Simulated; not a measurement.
MgAl2O4 (spinel, Fd-3m), DFT-PBEsol with PAW potentials, all energies at zero smearing, with the estimated change up to a 700 eV cutoff added, with one set of potentials and settings (totals compare only within such a set). Cell of 14 atoms (2 Mg, 4 Al, 8 O): -10431.237 eV.

```
element                            reference phase  E (eV/atom)
-------  -----------------------------------------  -----------
Mg                   P6_3/mmc, 2 atoms in the cell   -1912.0525
Al                      Fm-3m, 1 atoms in the cell    -524.5512
O        C2/m, 4 atoms in the cell, spin-polarised    -558.3609
```

Formation energy per atom, worked out: (-10431.237 − 2×(-1912.0525) − 4×(-524.5512) − 8×(-558.3609))/14 = -3.003 eV/atom (-290 kJ per mol of atoms), at 0 K, without zero-point energy or fitted corrections.

Measured, for comparison: ΔH_f (eV/atom) -3.40 [room temperature; 298 K; as given in arXiv:1811.08952] against -3.00. The calculation is for a static lattice.

The cell was relaxed with PBEsol under the symmetry of its start; phonons on a q-mesh show no instability. The references are the lowest solids computed at this level, not always the standard phases (solids in place of the gases).

Potentials: the earlier of the program's two PAW sets. The files were generated under PBE; for other functionals the program regenerates the frozen cores, and for LDA and PBEsol the local potential too.
